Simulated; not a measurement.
MnNi (L1₀ or tetragonal B2, P4/mmm), DFT-PBE with PAW potentials, all energies at zero smearing, with the estimated change up to a 700 eV cutoff added, with one set of potentials and settings (totals compare only within such a set). Cell of 4 atoms (2 Ni, 2 Mn): -19477.789 eV.

```csv
element,reference phase,E (eV/atom)
Ni,"Fm-3m, 1 atoms in the cell, spin-polarised",-5839.7239
Mn,"I-43m, 29 atoms in the cell, spin-polarised",-3898.8617
```

Formation energy per atom, worked out: (-19477.789 − 2×(-5839.7239) − 2×(-3898.8617))/4 = -0.154 eV/atom (-15 kJ per mol of atoms), at 0 K, without zero-point energy or fitted corrections.

Measured, for comparison: ΔH_f (eV/atom) -0.26 [room temperature; 298 K; phase assumed; as given in Amanda Wang, Ryan Kingsbury, Matthew McDermott et al., Scientific Reports (2021), doi:10.1038/s41598-021-94550-5] against -0.15. The calculation is for a static lattice.

Its axis ratio c/a = 1.40 departs by over 6 % from that of the usual cell of this phase: another minimum, or an error of the functional. The cell was relaxed with PBE under the symmetry of its start, as lowered by the spin order; whether a distortion lowers the energy is not shown. Spin order of the final state: antiferromagnetic, chosen from 5 collinear starts compared on coarse meshes (ties went to the first, and starts can fall back to one state), not a proven ground state. The references are the lowest solids computed at this level, not always the standard phases.

Potentials: the later of the program's two PAW sets.
